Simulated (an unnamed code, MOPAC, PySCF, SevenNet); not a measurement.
Lattice constant a of zinc-blende InSb: levels of theory against measurement

Reference value: 6.468 Å (measured, static lattice: zero-point anharmonic expansion removed; as tabulated in Mejia-Rodriguez and Trickey (2018), arXiv:1807.09216).

```
level (code)                                value (Å)  error (%)
---------------------------------------  ------------  ---------
PM6 semi-empirical Hartree-Fock (MOPAC)         6.452      -0.25
SevenNet-l3i5                                   6.644      +2.72
LDA (unnamed code)                                    6.450      -0.28
PBE (unnamed code)                                    6.635      +2.58
rVV10 (unnamed code)                                  6.655      +2.89
r²SCAN+SOC (unnamed code)                             6.556      +1.36
r²SCAN0 (unnamed code)                                6.502      +0.53
Hartree–Fock (unnamed code)                           6.625      +2.43
MP2 (PySCF)                              6.567 ± 0.02      +1.53
```

Once the reference is moved by up to 0.10 % (a margin picked here for doubts on the reference and the settings) and values within 0.10 % count as equal, the nearest can be PM6 semi-empirical Hartree-Fock (MOPAC) (-0.25 %), LDA (-0.28 %) or r²SCAN0 (+0.53 %). Of all the levels in the table, rVV10 (+2.89 %) misses by most. Within 1 %: PM6 semi-empirical Hartree-Fock (MOPAC), LDA, r²SCAN0.

Published values of wave-function and many-body methods: 6.463 Å (published RPA@PBE value, static lattice, standard PAW; Klimeš et al. (2015), arXiv:1508.02562).

A ± on a computed value is a rough bar: the spread of its extrapolation, a floor set from checks against published values, or a statistical error. MP2 (PySCF): the In 4d shell is left out of the correlation, and the bar doesn't cover frozen-core and pseudopotential errors, so the miss isn't MP2's alone. PM6 semi-empirical Hartree-Fock (MOPAC): the method was fitted mainly to molecules. PM6 semi-empirical Hartree-Fock (MOPAC): the run uses a supercell at the zone centre in place of a k mesh. Cutoffs and k meshes differ between the levels. The unnamed code's density-functional and Hartree–Fock values are scalar-relativistic unless marked +SOC, with PAW data made under PBE.

Machine-learned potentials (SevenNet-l3i5) are trained on DFT data: a solid inside that data is no test of them.

Differences are worked out from the printed values.

The unnamed code is a first-principles code.
